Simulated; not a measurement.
Zr2Ni in space group I4/mcm (No. 140; Zr on 8h, Ni on 4a), LDA (plane waves, PAW), all energies at zero smearing, with the estimated change up to a 700 eV cutoff added, with one set of potentials and settings (totals compare only within such a set). Cell of 6 atoms (4 Zr, 2 Ni): -27858.839 eV.

```csv
element,reference phase,E (eV/atom)
Zr,"P6/mmm, 3 atoms in the cell",-4077.4793
Ni,"Fm-3m, 1 atoms in the cell, spin-polarised",-5773.3813
```

Formation energy per atom, worked out: (-27858.839 − 4×(-4077.4793) − 2×(-5773.3813))/6 = -0.360 eV/atom (-35 kJ per mol of atoms), at 0 K, without zero-point energy or fitted corrections.

Measured, for comparison: ΔH_f (eV/atom) -0.32 [room temperature; 298 K; as given in Amanda Wang, Ryan Kingsbury, Matthew McDermott et al., Scientific Reports (2021), doi:10.1038/s41598-021-94550-5] against -0.36. The calculation is for a static lattice.

The workflow started from a Materials Project entry (that database holds measured and hypothetical structures alike); the Crystallography Open Database files this formula in space group No. 140, but the cells were not matched. Its standing as an ambient phase is unchecked. The LDA relaxation kept the symmetry of its start; of distortions, only those at the zone centre were tested. No spin polarisation was allowed. The references are the lowest solids computed at this level, not always the standard phases.

Potentials: the later of the program's two PAW sets.
